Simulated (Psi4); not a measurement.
# C3H3N (acrylonitrile) at SVWN5/6-311+G(d,p)

What is the vertical ionisation energy of C3H3N (acrylonitrile) at SVWN5/6-311+G**? 

The calculation is run with Psi4 1.11.

**The experiment to reproduce.**

NIST CCCBDB quotes, for the gas: dipole moment 3.87 D.

The runs below are set against these values where they give the same quantity.

### 1 The structure to begin with

The species is C3H3N (7 atoms), meant as a singlet with charge 0. SMILES: `C=CC#N`. The coordinates come from a PBE0-D4/def2-TZVP relaxation.

Bond lengths: C1–C2 1.329 Å, C2–C3 1.423 Å, C3–N4 1.152 Å, C1–H5 1.083 Å, C1–H6 1.083 Å, C2–H7 1.085 Å. Angles: C1–C2–C3 122.7°, C2–C3–N4 178.9°, C1–C2–H7 121.5°, C3–C2–H7 115.8°, C2–C1–H5 121.6°, C2–C1–H6 120.6°, H5–C1–H6 117.9°.

### 2 Energy and forces at SVWN5/6-311+G(d,p)

The input, c3h3n.in:

```
memory 2200 mb

molecule m {
  0 1
  C     -1.02203948     1.56762231    -0.66246239
  C      0.70218443     0.19883698     0.54690564
  C      0.78106160    -2.48665281     0.41352877
  N      0.87894942    -4.65959219     0.33142017
  H     -2.46539339     0.69294367    -1.82037318
  H     -1.02139697     3.60826196    -0.51496927
  H      2.14663439     1.07856119     1.70595026
  units bohr
  symmetry c1
}

set basis 6-311+G**
set puream true
set e_convergence 1e-09
set d_convergence 1e-08
set scf_type pk
set dft_radial_points 99
set dft_spherical_points 590

energy_value, wavefunction = gradient("scf", dft_functional={"name": "SVWN5", "x_functionals": {"LDA_X": {}}, "c_functionals": {"LDA_C_VWN": {}}}, return_wfn=True)
oeprop(wavefunction, "DIPOLE", "MULLIKEN_CHARGES", "LOWDIN_CHARGES", title="SCF")
```

The run is started by

```sh
psi4 c3h3n.in c3h3n.out -n 1
```

c3h3n.out:

```text
[...]
  Running in c1 symmetry.
[...]
  Nuclear repulsion =   90.529370688285738
[...]
  Multiplicity = 1
[...]
  Nalpha       = 14
  Nbeta        = 14
[...]
    Number of basis functions: 106
[...]
   @RKS iter   1:  -168.90630264642539   -2.53801e-01   8.73716e-03 ADIIS/DIIS
[...]
   @RKS iter  12:  -169.35201716451050   -1.69109e-11   9.57603e-09 DIIS
[...]
  @RKS Final Energy:  -169.35201716451050
   => Energetics <=
    Nuclear Repulsion Energy =             90.5293706882857379
    One-Electron Energy =                -407.9895112924858722
    Two-Electron Energy =                 170.7123630621023835
    DFT Exchange-Correlation Energy =     -22.6042396224127273
    Empirical Dispersion Energy =           0.0000000000000000
    VV10 Nonlocal Energy =                  0.0000000000000000
    Total Energy =                       -169.3520171645104995
[...]
  -Total Gradient:
     Atom            X                  Y                   Z
    ------   -----------------  -----------------  -----------------
       1       -0.001324733854     0.000635094958    -0.000958374116
       2        0.001600157389     0.014629593314     0.002261801346
       3        0.001133283025    -0.029525757470    -0.001259400805
       4       -0.001002625780     0.021652907849     0.000796412681
       5        0.005268904186     0.003467022188     0.004244395325
       6       -0.000087977980    -0.007470796272    -0.000602042206
       7       -0.005586776926    -0.003387545595    -0.004482580272
[...]
 Multipole Moments:
 ------------------------------------------------------------------------------------
     Multipole            Electronic (a.u.)      Nuclear  (a.u.)        Total (a.u.)
 ------------------------------------------------------------------------------------
 L = 1.  Multiply by 2.5417464519 to convert [e a0] to [Debye]
 Dipole X            :          0.9510610           -1.1285732           -0.1775122
 Dipole Y            :         -3.0289216            4.5956901            1.5667685
 Dipole Z            :          0.5034323           -0.5253293           -0.0218970
 Magnitude           :                                                    1.5769444
[...]
  Mulliken Charges: (a.u.)
   Center  Symbol    Alpha    Beta     Spin     Total
       1     C     3.19928  3.19928  0.00000 -0.39857
       2     C     2.92220  2.92220  0.00000  0.15561
       3     C     3.03939  3.03939  0.00000 -0.07878
       4     N     3.63958  3.63958  0.00000 -0.27917
       5     H     0.40053  0.40053  0.00000  0.19893
       6     H     0.40488  0.40488  0.00000  0.19023
       7     H     0.39413  0.39413  0.00000  0.21174
   Total alpha = 14.00000, Total beta = 14.00000, Total charge = -0.00000
  Lowdin Charges: (a.u.)
[...]
```

It took 15 s on 1 thread of AMD EPYC 9R45 (Zen 5), shared host; peak memory 0.73 GiB.

### 3 The doublet cation: the energy at USVWN5/6-311+G(d,p)

The input, calc.inp:

```
memory 2.2 GB

molecule mol {
  1 2
  C     -0.540840     0.829550    -0.350560
  C      0.371580     0.105220     0.289410
  C      0.413320    -1.315880     0.218830
  N      0.465120    -2.465750     0.175380
  H     -1.304630     0.366690    -0.963300
  H     -0.540500     1.909410    -0.272510
  H      1.135950     0.570750     0.902750
  units angstrom
  symmetry c1
}

set basis 6-311+G**
set reference uks
set puream true
set e_convergence 1e-09
set d_convergence 1e-08
set scf_type pk
set dft_radial_points 99
set dft_spherical_points 590
set maxiter 100

e, wfn = energy('scf', dft_functional={"name": "SVWN5", "x_functionals": {"LDA_X": {}}, "c_functionals": {"LDA_C_VWN": {}}}, return_wfn=True)
oeprop(wfn, 'LOWDIN_CHARGES', 'MULLIKEN_CHARGES', 'QUADRUPOLE')
print_variables()
```

The run is started by

```sh
psi4 -n 1 calc.inp calc.out
```

calc.out:

```text
[...]
  Running in c1 symmetry.
[...]
  Nuclear repulsion =   90.529370654291583
[...]
  Multiplicity = 2
[...]
  Nalpha       = 14
  Nbeta        = 13
[...]
    Number of basis functions: 106
[...]
   @UKS iter   1:  -168.71730810975265   -6.48068e-02   6.39084e-03 DIIS/ADIIS
[...]
   @UKS iter  14:  -168.94536904442722   -2.04636e-12   2.62348e-09 DIIS
[...]
   @S^2 Observed:                7.527276095E-01
[...]
  @UKS Final Energy:  -168.94536904442722
   => Energetics <=
    Nuclear Repulsion Energy =             90.5293706542915828
    One-Electron Energy =                -400.3519465757145781
    Two-Electron Energy =                 163.1635603190671304
    DFT Exchange-Correlation Energy =     -22.2863534420713663
    Empirical Dispersion Energy =           0.0000000000000000
    VV10 Nonlocal Energy =                  0.0000000000000000
    Total Energy =                       -168.9453690444272240
  UHF NO Occupations:
  HONO-2 :   12  A 1.9998332
  HONO-1 :   13  A 1.9990870
[...]
 Multipole Moments:
 ------------------------------------------------------------------------------------
     Multipole            Electronic (a.u.)      Nuclear  (a.u.)        Total (a.u.)
 ------------------------------------------------------------------------------------
 L = 1.  Multiply by 2.5417464519 to convert [e a0] to [Debye]
 Dipole X            :          0.7694659           -1.1285732           -0.3591074
 Dipole Y            :         -2.5925032            4.5956901            2.0031870
 Dipole Z            :          0.3970983           -0.5253293           -0.1282310
 Magnitude           :                                                    2.0391565
 L = 2.  Multiply by 1.3450342976 to convert [e a0^2] to [Debye ang]
 Quadrupole XX       :        -41.0012160           28.0170503          -12.9841658
 Quadrupole XY       :         42.1259069          -43.8182673           -1.6923604
[...]
  Mulliken Charges: (a.u.)
   Center  Symbol    Alpha    Beta     Spin     Total
       1     C     3.32181  2.91014  0.41167 -0.23195
       2     C     2.96374  2.69284  0.27091  0.34342
       3     C     3.00709  2.98168  0.02541  0.01123
       4     N     3.67497  3.33725  0.33773 -0.01222
       5     H     0.34715  0.36375 -0.01661  0.28910
       6     H     0.34550  0.36353 -0.01804  0.29097
       7     H     0.33975  0.35081 -0.01106  0.30945
   Total alpha = 14.00000, Total beta = 13.00000, Total charge =  1.00000
  Lowdin Charges: (a.u.)
[...]
```

Wall time 20 s (1 thread of AMD EPYC 9R45 (Zen 5), shared host); peak memory 0.73 GiB.

### 4 Outcome

Level: SVWN5/6-311+G**.

```
                                          quantity          value
                       singlet C3H3N: total energy  -169.35202 Eh
                      singlet C3H3N: dipole moment         4.01 D
                        singlet C3H3N: HOMO energy       -7.60 eV
                        singlet C3H3N: LUMO energy       -2.97 eV
                      singlet C3H3N: HOMO–LUMO gap        4.64 eV
           singlet C3H3N: largest force on an atom     1.521 eV/Å
                      doublet cation: total energy  -168.94537 Eh
doublet cation: HOMO energy (highest over α and β)      -15.41 eV
 doublet cation: LUMO energy (lowest over α and β)      -14.57 eV
                              doublet cation: ⟨S²⟩          0.753
vertical ionisation energy (to the doublet cation)      11.065 eV
```

**Reading.** Removing an electron at fixed nuclei costs 11.07 eV (255 kcal/mol). The largest force (singlet C3H3N) is 1.52 eV/Å: the shape isn't a stationary point for this species at this level. −ε(HOMO) before ionisation, 7.60 eV, is 3.46 eV below this ionisation energy. At SVWN5/6-311+G**: The measured dipole moment is 3.87 D (NIST CCCBDB); the computed value is 0.14 D (4 %) too high. Mulliken charges (doublet cation) run from -0.23 on C1 to +0.34 on C2; in a basis this large or diffuse they mean little.
